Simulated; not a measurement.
# Al₂H (doublet): one geometry, many settings at distance Al1–H3 = 1.995 Å

Aim: run Al₂H (doublet) at one geometry under a spread of methods and options, and see what each costs and gives.

Program: an electronic-structure code, Gaussian basis. Level of theory: the settings change from run to run. These are calculated values, not measurements.

22 further runs of the same task are left out: 17 that didn't finish, 5 set aside as unsound or not needed.

## (1) What is computed

The geometry derives from a PBE0/def2-TZVP stationary point (not a proven minimum). One bond is set to the value named and the two fragments are kept rigid.

3 atoms, charge 0, spin multiplicity 2.

Atoms are counted from 1 here; the program's logs count them from 0.

Bond lengths: Al1–Al2 2.677 Å.

## (2) CCSDT(Q)/B/def2-SVP

Contents of in.yaml:

```yaml
crystal:
  periodic: [false, false, false]
  atoms:
    - {symbol: Al, position_ang: [0.000000, 0.000000, 0.227313]}
    - {symbol: Al, position_ang: [0.000000, 0.000000, -2.449625]}
    - {symbol: H, position_ang: [0.000000, 0.000000, 2.222313]}
basis:
  gaussian: {orbitals: def2-SVP}
magnetization: {spin_polarized: true, initial_magnetization: 1}
hamiltonian: {xc: {name: B3LYP}, pseudopotentials: {relativity: scalar}}
correlation: {method: ccsdt_q_b, electrons: valence}
scf: {omitted_lower_state_checks: [cluster_reference]}
```

Run with:

```sh
$ dft run in.yaml --threads 1 --pin off --events-out ev --progress --plain --max-ram 2393MiB
```

Log, shortened:

```text
Functional definition: B3LYP
  name "B3LYP"
  cite "Stephens, Devlin, Chabalowski & Frisch, J. Phys. Chem. 98, 11623 (1994) doi:10.1021/j100096a001"
  cite "Becke, Phys. Rev. A 38, 3098 (1988) doi:10.1103/PhysRevA.38.3098"
  cite "Lee, Yang & Parr, Phys. Rev. B 37, 785 (1988) doi:10.1103/PhysRevB.37.785"
  cite "Vosko, Wilk & Nusair, Can. J. Phys. 58, 1200 (1980) doi:10.1139/p80-159"
[...]
612 factors; integrals over basis functions are off by at most 1.7e-7 eV
[...]
mean field -13225.57100950 eV, -486.0307699850 hartree, gradient 8.7e-6 eV, S^2 0.753482; 5 other end points of the search recorded, 0 dependent functions left out
10 core orbitals not correlated: weight in the atoms' cores, before any rotation towards them, 1.000 or more for the frozen orbitals, at most 0.000 for the correlated occupied ones
reference -13195.85497071 eV, -484.9387257019 hartree; 4, 3 occupied and 27, 28 virtual orbitals, 612 factors
second order -2.72746026 eV of doubles, -0.15399280 eV of singles
cycle   1  -3.35704595 eV  change   -4.8e-1 eV  update   9.0e-2
[...]
cycle  18  -3.81872788 eV  change    6.7e-7 eV  update   6.6e-7
perturbative correction -0.00869317 eV, -0.0003194682 hartree
Total energy: -13199.68239177 eV, -485.0793808314 hartree
Relativity: scalar
Checks for a lower state left out: cluster_reference
```

Wall time 8 s (1 thread of Arm Neoverse V1, shared host).

From the report: ⟨S²⟩ of the determinant 0.753 (pure doublet: 0.75); correlation -3.8274 eV; T1 0.016; largest double amplitude 0.12. The orbitals are Kohn-Sham ones, so correlation energy and T1 don't compare with those on Hartree-Fock orbitals.

## (3) MRCISD+Q(relaxed)(1,3)/STO-3G

Contents of in.yaml:

```yaml
crystal:
  periodic: [false, false, false]
  atoms:
    - {symbol: Al, position_ang: [0.000000, 0.000000, 0.227313]}
    - {symbol: Al, position_ang: [0.000000, 0.000000, -2.449625]}
    - {symbol: H, position_ang: [0.000000, 0.000000, 2.222313]}
basis:
  gaussian: {orbitals: STO-3G}
magnetization: {spin_polarized: false, initial_magnetization: 1}
correlation: {method: fic_mrcisd_q_relaxed, electrons: valence, active_space: {window: {electrons: 1, orbitals: 3}}}
scf: {lower_state_search: off}
```

The command is unchanged.

Log, shortened:

```text
Functional definition: HF
  name "HF"
  cite "Fock, Z. Phys. 61, 126 (1930) doi:10.1007/BF01340294"
  parent pbe
[...]
196 factors; integrals over basis functions are off by at most 1.2e-4 eV
[...]
mean field -13015.82499799 eV, -478.3227462329 hartree, gradient 1.5e-6 eV, S^2 0.750000; 0 other end points of the search recorded, 0 dependent functions left out
reference -13015.82499799 eV, -478.3227462329 hartree; 14, 13 occupied and 5, 6 virtual orbitals, 196 factors
state -13015.82499799 eV, -478.3227462329 hartree
contracted CI cycle   1: correlation 0.00000000 eV, 0.0000000000 hartree, residual 6.98e0 eV
contracted CI cycle   2: correlation -2.04137700 eV, -0.0750192211 hartree, residual 2.04e0 eV
contracted CI cycle   3: correlation -2.24028515 eV, -0.0823289606 hartree, residual 8.95e-1 eV
contracted CI cycle   4: correlation -2.27665061 eV, -0.0836653669 hartree, residual 3.28e-1 eV
contracted CI cycle   5: correlation -2.28311723 eV, -0.0839030107 hartree, residual 1.34e-1 eV
contracted CI cycle   6: correlation -2.28410970 eV, -0.0839394833 hartree, residual 7.15e-2 eV
contracted CI cycle   7: correlation -2.28432281 eV, -0.0839473151 hartree, residual 3.20e-2 eV
contracted CI cycle   8: correlation -2.28435464 eV, -0.0839484844 hartree, residual 9.20e-3 eV
contracted CI cycle   9: correlation -2.28435849 eV, -0.0839486262 hartree, residual 3.15e-3 eV
contracted CI cycle  10: correlation -2.28435892 eV, -0.0839486421 hartree, residual 1.20e-3 eV
contracted CI cycle  11: correlation -2.28435899 eV, -0.0839486445 hartree, residual 4.06e-4 eV
state -13015.82499799 eV, -478.3227462329 hartree; corrected -13018.40823855 eV, -478.4176785727 hartree
WARN: 2 active orbitals are nearly empty or full. The corrections depend on them more than the energy does, and are more stable in an active space without them
Total energy: -13018.40823855 eV, -478.4176785727 hartree
Checks for a lower state left out: stability, starts, cluster_reference, orbital_swaps, neighbouring_geometries, increment
```

Run time: 0.3 s. Hardware: 1 thread of Arm Neoverse V1, shared host.

From the report: 2 determinants; active occupations 1.00, 0.00, 0.00. The report marks this result as in doubt.

## (4) CISD/def2-mTZVP

Contents of in.yaml:

```yaml
crystal:
  periodic: [false, false, false]
  atoms:
    - {symbol: Al, position_ang: [0.000000, 0.000000, 0.227313]}
    - {symbol: Al, position_ang: [0.000000, 0.000000, -2.449625]}
    - {symbol: H, position_ang: [0.000000, 0.000000, 2.222313]}
basis:
  gaussian: {orbitals: def2-mTZVP}
magnetization: {spin_polarized: false, initial_magnetization: 1}
correlation: {active_space: {ras: {orbitals: [3, 1, 33], electrons: 7, max_holes: 2, max_particles: 2}, fixed_orbitals: true}}
accuracy: high
```

The command is unchanged.

Log:

```text
Functional definition: HF
  name "HF"
  cite "Fock, Z. Phys. 61, 126 (1930) doi:10.1007/BF01340294"
  parent pbe
  exchange = exact_x
  correlation = 0
774 factors; integrals over basis functions are off by at most 3.5e-9 eV
mean field evaluation 1: about -13178.0866 eV, gradient 8.4e0 eV
mean field evaluation 2: about -13178.1108 eV, gradient 8.4e0 eV
mean field evaluation 4: about -13178.8517 eV, gradient 1.2e0 eV
mean field evaluation 8: about -13178.8782 eV, gradient 2.6e-1 eV
mean field evaluation 16: about -13178.8841 eV, gradient 1.5e-8 eV
mean field evaluation 32: about -13178.6691 eV, gradient 2.5e0 eV
mean field -13178.88410578 eV, -484.3150579189 hartree, gradient 9.3e-8 eV, S^2 0.750000; 4 other end points of the search recorded, 0 dependent functions left out
reference -13178.88410578 eV, -484.3150579189 hartree; 14, 13 occupied and 33, 34 virtual orbitals, 774 factors
state -13181.74701033 eV, -484.4202677204 hartree
Total energy: -13181.74701033 eV, -484.4202677204 hartree
```

Run time: 1.4 s. Hardware: 1 thread of Arm Neoverse V1, shared host.

From the report: 8,414 determinants.

## (5) CCSDT(Q) on ROHF/6-31G*

Contents of in.yaml:

```yaml
crystal:
  periodic: [false, false, false]
  atoms:
    - {symbol: Al, position_ang: [0.000000, 0.000000, 0.227313]}
    - {symbol: Al, position_ang: [0.000000, 0.000000, -2.449625]}
    - {symbol: H, position_ang: [0.000000, 0.000000, 2.222313]}
basis:
  gaussian: {orbitals: "6-31G*"}
magnetization: {spin_polarized: false, initial_magnetization: 1}
correlation: {method: ccsdt_q, electrons: outside_noble_gas}
scf: {omitted_lower_state_checks: [cluster_reference]}
output: {forces: true}
```

Launched as before.

Log, shortened:

```text
Functional definition: HF
  name "HF"
  cite "Fock, Z. Phys. 61, 126 (1930) doi:10.1007/BF01340294"
  parent pbe
[...]
644 factors; integrals over basis functions are off by at most 1.0e-7 eV
[...]
mean field -13178.12498380 eV, -484.2871607009 hartree, gradient 1.6e-6 eV, S^2 0.750000; 4 other end points of the search recorded, 0 dependent functions left out
10 core orbitals not correlated: weight in the atoms' cores, before any rotation towards them, 1.000 or more for the frozen orbitals, at most 0.000 for the correlated occupied ones
reference -13178.12498380 eV, -484.2871607009 hartree; 4, 3 occupied and 26, 27 virtual orbitals, 644 factors
second order -2.38563111 eV of doubles, -0.02323412 eV of singles
cycle   1  -2.97177752 eV  change   -5.6e-1 eV  update   9.8e-2
[...]
cycle  21  -3.49103076 eV  change   -1.2e-7 eV  update   2.8e-7
perturbative correction -0.00771594 eV, -0.0002835554 hartree
[...]
Total energy: -13181.62373050 eV, -484.4157372703 hartree
Atom 0 at     0.000000     0.000000     0.227313 Å, force     0.000000     0.000000     1.970220 eV/Å
Atom 1 at     0.000000     0.000000    -2.449625 Å, force     0.000000    -0.000000    -0.082120 eV/Å
Atom 2 at     0.000000     0.000000     2.222313 Å, force    -0.000000    -0.000000    -1.888100 eV/Å
Dipole moment:    -0.000000     0.000000    -0.217399 e Å
Checks for a lower state left out: cluster_reference
```

Wall time 35 s (1 thread of Arm Neoverse V1, shared host); peak memory 0.52 GiB.

From the report: correlation -3.4987 eV; T1 0.028; largest double amplitude 0.12.

## (6) CCSDT on UHF/def2-SVPD

Contents of in.yaml:

```yaml
crystal:
  periodic: [false, false, false]
  atoms:
    - {symbol: Al, position_ang: [0.000000, 0.000000, 0.227313]}
    - {symbol: Al, position_ang: [0.000000, 0.000000, -2.449625]}
    - {symbol: H, position_ang: [0.000000, 0.000000, 2.222313]}
basis:
  gaussian: {orbitals: def2-SVPD}
magnetization: {spin_polarized: true, initial_magnetization: 1}
correlation: {method: ccsdt, electrons: outside_noble_gas}
output: {forces: true}
```

Same command.

Log, shortened:

```text
Functional definition: HF
  name "HF"
  cite "Fock, Z. Phys. 61, 126 (1930) doi:10.1007/BF01340294"
  parent pbe
[...]
816 factors; integrals over basis functions are off by at most 1.6e-7 eV
[...]
mean field -13174.71547218 eV, -484.1618634598 hartree, gradient 1.8e-6 eV, S^2 0.993776; 21 other end points of the search recorded, 0 dependent functions left out
determinant -13174.71547218 eV, -484.1618634598 hartree, with singles and doubles -13178.30603788 eV, -484.2938143155 hartree
determinant -13173.51017447 eV, -484.1175695860 hartree, with singles and doubles -13176.82135451 eV, -484.2392532080 hartree
determinant -13173.47321975 eV, -484.1162115248 hartree, with singles and doubles -13176.89135994 eV, -484.2418258600 hartree
determinant -13173.00575640 eV, -484.0990325636 hartree, with singles and doubles -13176.40523881 eV, -484.2239612381 hartree
[...]
determinant -13174.70169227 eV, -484.1613570573 hartree, with singles and doubles -13178.29919695 eV, -484.2935629158 hartree
10 core orbitals not correlated: weight in the atoms' cores, before any rotation towards them, 1.000 or more for the frozen orbitals, at most 0.000 for the correlated occupied ones
reference -13174.70169227 eV, -484.1613570573 hartree; 4, 3 occupied and 42, 43 virtual orbitals, 816 factors
second order -2.64155576 eV of doubles, -0.00000000 eV of singles
cycle   1  -3.23682108 eV  change   -6.0e-1 eV  update   1.0e-1
[...]
cycle  21  -3.80340519 eV  change   -7.9e-8 eV  update   6.2e-7
[...]
Total energy: -13178.50509746 eV, -484.3011296200 hartree
Atom 0 at     0.000000     0.000000     0.227313 Å, force    -0.000000     0.000000     2.129496 eV/Å
Atom 1 at     0.000000     0.000000    -2.449625 Å, force    -0.000000    -0.000000    -0.080013 eV/Å
Atom 2 at     0.000000     0.000000     2.222313 Å, force     0.000000    -0.000000    -2.049483 eV/Å
Dipole moment:    -0.000000     0.000000    -0.243548 e Å
```

Wall time 1.8 min (1 thread of Arm Neoverse V1, shared host); peak memory 0.89 GiB.

From the report: ⟨S²⟩ of the determinant 0.801 (pure doublet: 0.75); correlation -3.8034 eV; T1 0.040; largest double amplitude 0.08.

## (7) All runs side by side

 † marks a result that the program doubts.

```
                                                  level         correlated  functions  energy (eV)     time
CCSDT(Q)/B/def2-SVP (on B3LYP orbitals, relativity set)            valence         41  -13199.6824      8 s
                        MRCISD+Q(relaxed)(1,3)/STO-3G †            valence         19  -13018.4082    0.3 s
                                        CISD/def2-mTZVP  outside noble gas         47  -13181.7470    1.4 s
                                CCSDT(Q) on ROHF/6-31G*  outside noble gas         40  -13181.6237     35 s
                                 CCSDT on UHF/def2-SVPD  outside noble gas         56  -13178.5051  1.8 min
```

## (8) Results

| quantity | value |
| --- | --- |
| runs | 5 |
| quickest | MRCISD+Q(relaxed)(1,3)/STO-3G †, 0.3 s |
| slowest | CCSDT on UHF/def2-SVPD, 1.8 min |

What this shows: Total energies in different bases, with other cores or another treatment of relativity can't be set against each other. CCSDT on UHF/def2-SVPD took 352 times as long as MRCISD+Q(relaxed)(1,3)/STO-3G †; the jobs differ in more than the method.
